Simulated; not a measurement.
# AlH₃ (triplet): inputs that go wrong at a displaced geometry (v2)

2 inputs are run for AlH₃ (triplet) as typed; the log has to tell whether the result can be used and what must change.

The runs use an electronic-structure code, Gaussian basis; the settings change from run to run.

### Step 1. The system

The geometry is a PBE0/def2-TZVP stationary point (not a proven minimum) with its atoms shifted at random (size 0.100 Å).

4 atoms, charge 0, spin multiplicity 3.

Atoms are counted from 1 here; the program's logs count them from 0.

Bond lengths: Al1–H2 1.586 Å, Al1–H3 1.833 Å, Al1–H4 1.883 Å, H3–H4 0.760 Å. Angles: H2–Al1–H3 102.0°, H2–Al1–H4 97.9°, H3–Al1–H4 23.6°, Al1–H3–H4 81.9°, Al1–H4–H3 74.6°.

### Step 2. Attempt 1

The input, in.yaml:

```yaml
crystal:
  periodic: [false, false, false]
  atoms:
    - {symbol: Al, position_ang: [0.004591, 0.041068, -0.051260]}
    - {symbol: H, position_ang: [-0.082660, -0.720159, -0.393523]}
    - {symbol: H, position_ang: [0.180495, -0.174970, 0.878035]}
    - {symbol: H, position_ang: [-0.220739, -0.204219, 0.887674]}
basis:
  gaussian: {orbitals: cc-pVDZ}
magnetization: {spin_polarized: false, initial_magnetization: 2}
correlation: {active_space: {window: {electrons: 4, orbitals: 5}}}
accuracy: high
output: {forces: true}
```

Started as:

```
> dft run in.yaml --threads 1 --pin off --events-out ev --progress --plain --max-ram 2393MiB
```

Log:

```text
Functional definition: HF
  name "HF"
  cite "Fock, Z. Phys. 61, 126 (1930) doi:10.1007/BF01340294"
  parent pbe
  exchange = exact_x
  correlation = 0
675 factors; integrals over basis functions are off by at most 3.7e-9 eV
mean field evaluation 1: about -6594.4669 eV, gradient 1.4e1 eV
mean field evaluation 2: about -6594.4854 eV, gradient 1.4e1 eV
mean field evaluation 4: about -6595.7360 eV, gradient 6.2e-1 eV
mean field evaluation 8: about -6595.7429 eV, gradient 7.5e-4 eV
mean field -6595.74287278 eV, -242.3890798198 hartree, gradient 2.1e-8 eV, S^2 2.000000; 0 other end points of the search recorded, 0 dependent functions left out
reference -6595.74287278 eV, -242.3890798198 hartree; 9, 7 occupied and 24, 26 virtual orbitals, 675 factors
state -6596.37664196 eV, -242.4123704075 hartree
the calculation of the forces begins
Total energy: -6596.37664196 eV, -242.4123704075 hartree
Atom 0 at     0.004591     0.041068    -0.051260 Å, force     6.788047    67.782850   -33.257560 eV/Å
Atom 1 at    -0.082660    -0.720159    -0.393523 Å, force    -6.150639   -54.166148   -25.335131 eV/Å
Atom 2 at     0.180495    -0.174970     0.878035 Å, force    49.469917    -3.760837    29.962534 eV/Å
Atom 3 at    -0.220739    -0.204219     0.887674 Å, force   -50.107325    -9.855865    28.630158 eV/Å
Dipole moment:     0.005820    -0.071469     0.244303 e Å
```

Run time: 0.72 s. Hardware: 1 thread of Intel Xeon 6975P-C, shared host.

What is wrong: The run converged, which proves nothing about the input. The coordinates are scaled by the bohr-ångström factor. The shortest distance is 0.40 Å, against 0.76 Å in the geometry of step 1. Its energy belongs to another geometry. Fix: restore the coordinates in ångström.

### Step 3. Attempt 2

The input, in.yaml:

```yaml
crystal:
  periodic: [false, false, false]
  atoms:
    - {symbol: Al, position_ang: [0.008676, 0.077604, -0.096864]}
    - {symbol: H, position_ang: [-0.156198, -1.360844, -0.743619]}
    - {symbol: H, position_ang: [0.341072, -0.330632, 1.659174]}
    - {symbol: H, position_ang: [-0.417119, -0.385902, 1.677388]}
basis:
  gaussian: {orbitals: cc-pVDZ}
magnetization: {spin_polarized: false, initial_magnetization: 3}
correlation: {active_space: {window: {electrons: 4, orbitals: 4}, fixed_orbitals: true}}
```

Same command.

Log:

```text
Error: a molecule whose nuclei and cores have a total charge of 16 cannot have a net charge of 0 together with 3 unpaired electrons
```

Wall time 0.03 s (1 thread of Intel Xeon 6975P-C, shared host).

What is wrong: The run was refused. The number of unpaired electrons doesn't fit the electron count. Fix: make charge and initial_magnetization agree.

### Step 4. How the runs ended

```csv
attempt,level,ended,cause,time
1,"CASSCF(4,5)/cc-pVDZ",converged,the coordinates are scaled by the bohr-ångström factor,0.72 s
2,"CASCI(4,4)/cc-pVDZ",refused,the number of unpaired electrons doesn't fit the electron count,0.03 s
```

1 converged, 1 refused. The input that converges on a wrong geometry or spin is the dangerous one: no error points at it, so geometry and ⟨S²⟩ have to be checked.
